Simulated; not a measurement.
In PBE+D3(BJ) in a plane-wave PAW code, Re in the hcp (Mg type) structure (P6_3/mmc) relaxes to a = 2.757 Å, c = 4.454 Å. Re has 12 nearest neighbours from 2.74 Å (anticuboctahedral).

Electronic character: metallic (no gap).

An equation-of-state fit gives a bulk modulus of 382 GPa. The relaxed-ion elastic constants in GPa are C11 = 635, C12 = 282, C13 = 228, C33 = 696, C44 = 171. The elastic constants imply a Debye temperature near 401 K.

Measured, for comparison: V (Å³/atom) 14.62 [static lattice; 0 K; as given in K. Lejaeghere, V. Van Speybroeck, G. Van Oost et al., Critical reviews in solid state and materials sciences (2013), arXiv:1204.2733] against 14.66; B₀ (GPa) 369 [static lattice; 0 K; as given in Vázquez-Parga, Fernández-Martínez, Viñes, J. Chem. Theory Comput. (2023), doi:10.1021/acs.jctc.3c00612] against 382; C11 (GPa) 616 [temperature not stated; as given in Michael J. Mehl, Dimitrios A. Papaconstantopoulos, Physical review. B, Condensed matter (1996), arXiv:mtrl-th/9602003] against 635. The calculation is for a static lattice.

The cell was relaxed with PBE+D3(BJ) under the symmetry of its start. No spin polarisation was allowed. The pairwise dispersion correction was not fitted to metals. As this level gives no gap, shear constants depend on the k-mesh and smearing (Fermi–Dirac, 0.1 eV here). Axis ratios of metals converge slowly with the k-mesh, so a and c are less sure than the volume. Spin–orbit coupling is left out wherever it is not named.

Potentials: the later of the program's two PAW sets.
